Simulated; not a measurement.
# SiPNH+ (singlet): correlated methods under varied settings

Aim: run SiPNH+ (singlet) at one geometry under a spread of methods and options, and see what each costs and gives.

Method: the settings change from run to run; program: unnamed code, Gaussian basis.

27 further runs of the same task are left out: 2 for a known fault of the program, 11 that didn't finish, 14 set aside as unsound or not needed. Runs told in other sessions of the task aren't counted.

## (1) The system

The geometry is a PBE0/def2-TZVP stationary point (not a proven minimum) of the parent state, kept for this charge and spin.

4 atoms, charge 1, spin multiplicity 1.

Atoms are counted from 1 here; the program's logs count them from 0.

Bond lengths: P1–N2 1.637 Å, P1–H4 1.435 Å, N2–Si3 1.581 Å. Angles: N2–P1–H4 98.3°, P1–N2–Si3 172.7°.

## (2) MP2 on RHF/cc-pVDZ

in.yaml reads:

```yaml
crystal:
  periodic: [false, false, false]
  atoms:
    - {symbol: P, position_ang: [0.000000, -0.087651, 1.520772]}
    - {symbol: N, position_ang: [0.000000, 0.068024, -0.109044]}
    - {symbol: Si, position_ang: [0.000000, 0.015891, -1.689645]}
    - {symbol: H, position_ang: [0.000000, 1.305416, 1.863064]}
basis:
  gaussian: {orbitals: cc-pVDZ}
total_charge: 1
magnetization: {spin_polarized: false}
correlation: {method: mp2, electrons: outside_noble_gas}
scf: {lower_state_search: off}
```

Run with:

```console
$ dft run in.yaml --threads 1 --pin off --events-out ev --progress --plain --max-ram 2393MiB
```

Standard output:

```text
Functional definition: HF
  name "HF"
  cite "Fock, Z. Phys. 61, 126 (1930) doi:10.1007/BF01340294"
  parent pbe
  exchange = exact_x
  correlation = 0
these checks for a lower state are left out or cut short: stability, starts, cluster_reference, orbital_swaps, neighbouring_geometries, increment
556 factors; integrals over basis functions are off by at most 1.4e-3 eV
mean field evaluation 1: about -18615.9441 eV, gradient 5.9e1 eV
mean field evaluation 2: about -18615.9950 eV, gradient 5.9e1 eV
mean field evaluation 4: about -18623.6571 eV, gradient 3.9e0 eV
mean field evaluation 8: about -18623.7328 eV, gradient 1.7e-1 eV
mean field -18623.73297105 eV, -684.4095630666 hartree, gradient 2.3e-6 eV, S^2 0.000000; 0 other end points of the search recorded, 0 dependent functions left out
11 core orbitals not correlated: weight in the atoms' cores, before any rotation towards them, 1.000 or more for the frozen orbitals, at most 0.000 for the correlated occupied ones
reference -18623.73297105 eV, -684.4095630666 hartree; 7, 7 occupied and 37, 37 virtual orbitals, 556 factors
second order -8.94526302 eV of doubles, -0.00000000 eV of singles
Total energy: -18632.67823407 eV, -684.7382954192 hartree
Checks for a lower state left out: stability, starts, cluster_reference, orbital_swaps, neighbouring_geometries, increment
```

Wall time 0.39 s (1 thread of Arm Neoverse V1, shared host).

## (3) MP2 on RHF/cc-pVDZ

in.yaml: that of step 2 with these lines changed.

```diff
@@ -12,2 +12 @@
 correlation: {method: mp2, electrons: outside_noble_gas}
-scf: {lower_state_search: off}
```

Same command.

Standard output:

```text
Functional definition: HF
  name "HF"
  cite "Fock, Z. Phys. 61, 126 (1930) doi:10.1007/BF01340294"
  parent pbe
  exchange = exact_x
  correlation = 0
556 factors; integrals over basis functions are off by at most 1.4e-3 eV
mean field evaluation 1: about -18615.9441 eV, gradient 5.9e1 eV
mean field evaluation 2: about -18615.9950 eV, gradient 5.9e1 eV
mean field evaluation 4: about -18623.6571 eV, gradient 3.9e0 eV
mean field evaluation 8: about -18623.7328 eV, gradient 1.7e-1 eV
mean field -18623.73297105 eV, -684.4095630666 hartree, gradient 2.3e-6 eV, S^2 0.000000; 0 other end points of the search recorded, 0 dependent functions left out; unrestricted orbitals would lower it
mean field evaluation 16: about -18623.6202 eV, gradient 1.6e0 eV
11 core orbitals not correlated: weight in the atoms' cores, before any rotation towards them, 1.000 or more for the frozen orbitals, at most 0.000 for the correlated occupied ones
reference -18623.73297105 eV, -684.4095630666 hartree; 7, 7 occupied and 37, 37 virtual orbitals, 556 factors
second order -8.94526302 eV of doubles, -0.00000000 eV of singles
Total energy: -18632.67823407 eV, -684.7382954192 hartree
```

Run time: 0.54 s. Hardware: 1 thread of Arm Neoverse V1, shared host.

## (4) BCCD on RHF/def2-SVP

in.yaml: that of step 3 with these lines changed.

```diff
@@ -8,5 +8,6 @@
 basis:
-  gaussian: {orbitals: cc-pVDZ}
+  gaussian: {orbitals: def2-SVP}
 total_charge: 1
 magnetization: {spin_polarized: false}
-correlation: {method: mp2, electrons: outside_noble_gas}
+correlation: {method: bccd, electrons: outside_noble_gas}
+accuracy: high
```

Launched as before.

Standard output (excerpt; [...] marks lines left out):

```text
Functional definition: HF
  name "HF"
  cite "Fock, Z. Phys. 61, 126 (1930) doi:10.1007/BF01340294"
  parent pbe
[...]
1031 factors; integrals over basis functions are off by at most 3.9e-9 eV
[...]
mean field -18617.13218786 eV, -684.1669887585 hartree, gradient 2.7e-8 eV, S^2 0.000000; 0 other end points of the search recorded, 0 dependent functions left out; unrestricted orbitals would lower it
11 core orbitals not correlated: weight in the atoms' cores, before any rotation towards them, 1.000 or more for the frozen orbitals, at most 0.000 for the correlated occupied ones
reference -18617.13218786 eV, -684.1669887585 hartree; 7, 7 occupied and 37, 37 virtual orbitals, 1031 factors
second order -8.83741447 eV of doubles, -0.00000000 eV of singles
cycle   1  -9.17190250 eV  change   -3.3e-1 eV  update   1.2e-1
[...]
cycle  24  -9.67331291 eV  change  -3.9e-10 eV  update  8.5e-10
Total energy: -18626.80550078 eV, -684.5224764512 hartree
```

Run time: 2.1 s. Hardware: 1 thread of Arm Neoverse V1, shared host.

From the report: correlation -9.6733 eV; largest double amplitude 0.08.

## (5) CASSCF(10,7)/6-31G

in.yaml: that of step 4 with these lines changed.

```diff
@@ -8,6 +8,5 @@
 basis:
-  gaussian: {orbitals: def2-SVP}
+  gaussian: {orbitals: 6-31G}
 total_charge: 1
-magnetization: {spin_polarized: false}
-correlation: {method: bccd, electrons: outside_noble_gas}
+correlation: {active_space: {window: {electrons: 10, orbitals: 7}}}
 accuracy: high
```

Launched as before.

Standard output (excerpt; [...] marks lines left out):

```text
Functional definition: HF
  name "HF"
  cite "Fock, Z. Phys. 61, 126 (1930) doi:10.1007/BF01340294"
  parent pbe
[...]
827 factors; integrals over basis functions are off by at most 3.9e-9 eV
[...]
mean field -18620.05107530 eV, -684.2742558934 hartree, gradient 1.7e-8 eV, S^2 0.000000; 0 other end points of the search recorded, 0 dependent functions left out
reference -18620.05107530 eV, -684.2742558934 hartree; 18, 18 occupied and 19, 19 virtual orbitals, 827 factors
state -18621.62779457 eV, -684.3321992578 hartree
[...]
Total energy: -18621.62779457 eV, -684.3321992578 hartree
```

Wall time 4.5 s (1 thread of Arm Neoverse V1, shared host).

From the report: 441 determinants; active occupations 2.00, 2.00, 1.99, 1.97, 1.94, 0.06, 0.03.

## (6) CASSCF(2,5)/STO-3G

in.yaml: that of step 5 with these lines changed.

```diff
@@ -8,5 +8,4 @@
 basis:
-  gaussian: {orbitals: 6-31G}
+  gaussian: {orbitals: STO-3G}
 total_charge: 1
-correlation: {active_space: {window: {electrons: 10, orbitals: 7}}}
-accuracy: high
+correlation: {active_space: {window: {electrons: 2, orbitals: 5}, states: [{multiplicity: 1, weights: [1, 1]}]}}
```

Launched as before.

Standard output:

```text
Functional definition: HF
  name "HF"
  cite "Fock, Z. Phys. 61, 126 (1930) doi:10.1007/BF01340294"
  parent pbe
  exchange = exact_x
  correlation = 0
422 factors; integrals over basis functions are off by at most 3.2e-8 eV
mean field evaluation 1: about -18406.8181 eV, gradient 3.9e1 eV
mean field evaluation 2: about -18406.8633 eV, gradient 3.9e1 eV
mean field evaluation 4: about -18412.1814 eV, gradient 1.5e0 eV
mean field evaluation 8: about -18412.1892 eV, gradient 3.3e-2 eV
mean field -18412.18923505 eV, -676.6354741580 hartree, gradient 2.3e-6 eV, S^2 0.000000; 0 other end points of the search recorded, 0 dependent functions left out
reference -18412.18923505 eV, -676.6354741580 hartree; 18, 18 occupied and 6, 6 virtual orbitals, 422 factors
state -18412.38848677 eV, -676.6427965235 hartree
state -18410.55707572 eV, -676.5754934089 hartree
Total energy: -18411.47278124 eV, -676.6091449662 hartree
```

It took 0.48 s on 1 thread of Arm Neoverse V1, shared host.

From the report: 25 determinants; active occupations (of the averaged states) 1.44, 0.50, 0.06, 0.00, 0.00.

## (7) BCCD on RHF/cc-pVDZ

in.yaml: that of step 6 with these lines changed.

```diff
@@ -8,4 +8,6 @@
 basis:
-  gaussian: {orbitals: STO-3G}
+  gaussian: {orbitals: cc-pVDZ}
 total_charge: 1
-correlation: {active_space: {window: {electrons: 2, orbitals: 5}, states: [{multiplicity: 1, weights: [1, 1]}]}}
+magnetization: {spin_polarized: false}
+correlation: {method: bccd, electrons: outside_noble_gas}
+output: {forces: true}
```

The command is unchanged.

Standard output (excerpt; [...] marks lines left out):

```text
Functional definition: HF
  name "HF"
  cite "Fock, Z. Phys. 61, 126 (1930) doi:10.1007/BF01340294"
  parent pbe
[...]
556 factors; integrals over basis functions are off by at most 1.4e-3 eV
[...]
mean field -18623.73297105 eV, -684.4095630666 hartree, gradient 2.3e-6 eV, S^2 0.000000; 0 other end points of the search recorded, 0 dependent functions left out; unrestricted orbitals would lower it
11 core orbitals not correlated: weight in the atoms' cores, before any rotation towards them, 1.000 or more for the frozen orbitals, at most 0.000 for the correlated occupied ones
reference -18623.73297105 eV, -684.4095630666 hartree; 7, 7 occupied and 37, 37 virtual orbitals, 556 factors
second order -8.94526302 eV of doubles, -0.00000000 eV of singles
cycle   1  -9.25646883 eV  change   -3.1e-1 eV  update   1.2e-1
[...]
cycle  13  -9.76374872 eV  change   -1.1e-6 eV  update   1.9e-6
[...]
Total energy: -18633.49671977 eV, -684.7683742138 hartree
Atom 0 at     0.000000    -0.087651     1.520772 Å, force     0.000000     0.021196    -1.153865 eV/Å
Atom 1 at     0.000000     0.068024    -0.109044 Å, force     0.000000    -0.034688     4.030983 eV/Å
Atom 2 at     0.000000     0.015891    -1.689645 Å, force     0.000000    -0.088865    -2.913756 eV/Å
Atom 3 at     0.000000     1.305416     1.863064 Å, force    -0.000000     0.102358     0.036638 eV/Å
Dipole moment:    -0.000000     0.087312    -0.029343 e Å
```

It took 2.5 s on 1 thread of Arm Neoverse V1, shared host.

From the report: correlation -9.7637 eV; largest double amplitude 0.08.

## (8) CISD/cc-pVDZ

in.yaml: that of step 7 with these lines changed.

```diff
@@ -10,4 +10,3 @@
 total_charge: 1
-magnetization: {spin_polarized: false}
-correlation: {method: bccd, electrons: outside_noble_gas}
-output: {forces: true}
+correlation: {active_space: {ras: {orbitals: [7, 0, 37], electrons: 14, max_holes: 2, max_particles: 2}, fixed_orbitals: true}}
+accuracy: high
```

Same command.

Standard output:

```text
Functional definition: HF
  name "HF"
  cite "Fock, Z. Phys. 61, 126 (1930) doi:10.1007/BF01340294"
  parent pbe
  exchange = exact_x
  correlation = 0
1161 factors; integrals over basis functions are off by at most 3.4e-9 eV
mean field evaluation 1: about -18615.9415 eV, gradient 5.9e1 eV
mean field evaluation 2: about -18615.9942 eV, gradient 5.9e1 eV
mean field evaluation 4: about -18623.6585 eV, gradient 3.9e0 eV
mean field evaluation 8: about -18623.7329 eV, gradient 1.6e-1 eV
mean field evaluation 16: about -18623.7331 eV, gradient 2.0e-8 eV
mean field -18623.73308504 eV, -684.4095672555 hartree, gradient 2.0e-8 eV, S^2 0.000000; 0 other end points of the search recorded, 0 dependent functions left out
reference -18623.73308504 eV, -684.4095672555 hartree; 18, 18 occupied and 37, 37 virtual orbitals, 1161 factors
state -18632.36834134 eV, -684.7269070712 hartree
Total energy: -18632.36834134 eV, -684.7269070712 hartree
```

Wall time 2.4 s (1 thread of Arm Neoverse V1, shared host).

From the report: 50,558 determinants.

## (9) CCSD(T) on RHF/cc-pVDZ

in.yaml: that of step 8 with these lines changed.

```diff
@@ -10,3 +10,5 @@
 total_charge: 1
-correlation: {active_space: {ras: {orbitals: [7, 0, 37], electrons: 14, max_holes: 2, max_particles: 2}, fixed_orbitals: true}}
-accuracy: high
+magnetization: {spin_polarized: false}
+correlation: {method: ccsd_t, electrons: outside_noble_gas}
+scf: {lower_state_search: off}
+output: {forces: true}
```

The command is unchanged.

Standard output (excerpt; [...] marks lines left out):

```text
Functional definition: HF
  name "HF"
  cite "Fock, Z. Phys. 61, 126 (1930) doi:10.1007/BF01340294"
  parent pbe
[...]
556 factors; integrals over basis functions are off by at most 1.4e-3 eV
[...]
mean field -18623.73297105 eV, -684.4095630666 hartree, gradient 2.3e-6 eV, S^2 0.000000; 0 other end points of the search recorded, 0 dependent functions left out; unrestricted orbitals would lower it
11 core orbitals not correlated: weight in the atoms' cores, before any rotation towards them, 1.000 or more for the frozen orbitals, at most 0.000 for the correlated occupied ones
reference -18623.73297105 eV, -684.4095630666 hartree; 7, 7 occupied and 37, 37 virtual orbitals, 556 factors
second order -8.94526302 eV of doubles, -0.00000000 eV of singles
cycle   1  -9.23997129 eV  change   -2.9e-1 eV  update   1.2e-1
[...]
cycle  12  -9.79270843 eV  change    1.8e-6 eV  update   2.8e-6
perturbative correction -0.42762063 eV, -0.0157147683 hartree
[...]
Total energy: -18633.95330011 eV, -684.7851532318 hartree
Atom 0 at     0.000000    -0.087651     1.520772 Å, force     0.000000    -0.086199    -0.707828 eV/Å
Atom 1 at     0.000000     0.068024    -0.109044 Å, force     0.000000     0.035148     3.987778 eV/Å
Atom 2 at     0.000000     0.015891    -1.689645 Å, force     0.000000    -0.104554    -3.319078 eV/Å
Atom 3 at     0.000000     1.305416     1.863064 Å, force    -0.000000     0.155605     0.039128 eV/Å
Dipole moment:    -0.000000     0.089672    -0.024760 e Å
Checks for a lower state left out: starts, cluster_reference, orbital_swaps, neighbouring_geometries, increment
```

It took 2.4 s on 1 thread of Arm Neoverse V1, shared host.

From the report: correlation -10.2203 eV; T1 0.024; largest double amplitude 0.08.

## (10) BCCD on RHF/6-31++G**

in.yaml: that of step 9 with these lines changed.

```diff
@@ -8,7 +8,5 @@
 basis:
-  gaussian: {orbitals: cc-pVDZ}
+  gaussian: {orbitals: "6-31++G**"}
 total_charge: 1
 magnetization: {spin_polarized: false}
-correlation: {method: ccsd_t, electrons: outside_noble_gas}
-scf: {lower_state_search: off}
-output: {forces: true}
+correlation: {method: bccd, electrons: valence}
```

Same command.

Standard output (excerpt; [...] marks lines left out):

```text
Functional definition: HF
  name "HF"
  cite "Fock, Z. Phys. 61, 126 (1930) doi:10.1007/BF01340294"
  parent pbe
[...]
619 factors; integrals over basis functions are off by at most 1.3e-3 eV
[...]
mean field -18623.03956507 eV, -684.3840808669 hartree, gradient 2.5e-6 eV, S^2 0.000000; 0 other end points of the search recorded, 0 dependent functions left out; unrestricted orbitals would lower it
11 core orbitals not correlated: weight in the atoms' cores, before any rotation towards them, 1.000 or more for the frozen orbitals, at most 0.000 for the correlated occupied ones
reference -18623.03956507 eV, -684.3840808669 hartree; 7, 7 occupied and 53, 53 virtual orbitals, 619 factors
second order -8.90846780 eV of doubles, -0.00000000 eV of singles
cycle   1  -9.21007544 eV  change   -3.0e-1 eV  update   1.1e-1
[...]
cycle  11  -9.70508803 eV  change   -1.2e-5 eV  update   1.3e-5
Total energy: -18632.74465310 eV, -684.7407362737 hartree
```

It took 1.6 s on 1 thread of Arm Neoverse V1, shared host.

From the report: correlation -9.7051 eV; largest double amplitude 0.08.

## (11) The runs in one table

```tsv
level	correlated	functions	energy (eV)	time
MP2 on RHF/cc-pVDZ	outside noble gas	55	-18632.6782	0.39 s
MP2 on RHF/cc-pVDZ	outside noble gas	55	-18632.6782	0.54 s
BCCD on RHF/def2-SVP	outside noble gas	55	-18626.8055	2.1 s
CASSCF(10,7)/6-31G		37	-18621.6278	4.5 s
CASSCF(2,5)/STO-3G (mean of several states)		24	-18411.4728	0.48 s
BCCD on RHF/cc-pVDZ	outside noble gas	55	-18633.4967	2.5 s
CISD/cc-pVDZ	valence	55	-18632.3683	2.4 s
CCSD(T) on RHF/cc-pVDZ	outside noble gas	55	-18633.9533	2.4 s
BCCD on RHF/6-31++G**	valence	71	-18632.7447	1.6 s
```

## (12) Outcome

| quantity | value |
| --- | --- |
| runs | 9 |
| quickest | MP2 on RHF/cc-pVDZ, 0.39 s |
| slowest | CASSCF(10,7)/6-31G, 4.5 s |

What this shows: Total energies in different bases, with other cores or another treatment of relativity can't be set against each other. CASSCF(10,7)/6-31G took 12 times as long as MP2 on RHF/cc-pVDZ; the jobs differ in more than the method.
